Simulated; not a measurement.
A calculation on zinc-blende CuI returned lattice constant a 5.960 Å, bulk modulus 46.3 GPa, cohesive energy 2.95 eV/atom, formation enthalpy -0.269 eV/atom.

For reference: lattice constant a 6.053 ± 0.003 Å (measured, temperature not stated, no zero-point or thermal correction, our sources range from 6.044 to 6.054; as tabulated in arXiv:2305.18931); bulk modulus 36.6 GPa (measured, temperature not stated, no zero-point or thermal correction; as tabulated in Gopakumar et al. (2017), arXiv:1612.07068); formation enthalpy -0.352 ± 0.01 eV/atom (measured, 298 K, copied from a table, unchecked, no zero-point or thermal correction; as tabulated in Wang et al. (2021), doi:10.1038/s41598-021-94550-5).

Problem. Which level of theory produced these numbers?
A) HSE06-D3(BJ)
B) PBE
C) PBEsol-D3(BJ)
D) r²SCAN+rVV10

Solution. A, HSE06-D3(BJ)

The others give: PBE 6.079 Å, 39.0 GPa, 2.56 eV/atom, -0.142 eV/atom; PBEsol-D3(BJ) 5.860 Å, 56.3 GPa, 3.28 eV/atom, -0.019 eV/atom; r²SCAN+rVV10 5.979 Å, 47.6 GPa, 2.96 eV/atom, -0.167 eV/atom.

Unless a cell is named, each level is at its own relaxed cell (HSE06-D3(BJ) 26.47, PBE 28.08, PBEsol-D3(BJ) 25.15, r²SCAN+rVV10 26.72 Å³/atom).

The program's density-functional and Hartree–Fock values are scalar-relativistic unless marked +SOC, with PAW data made under PBE.
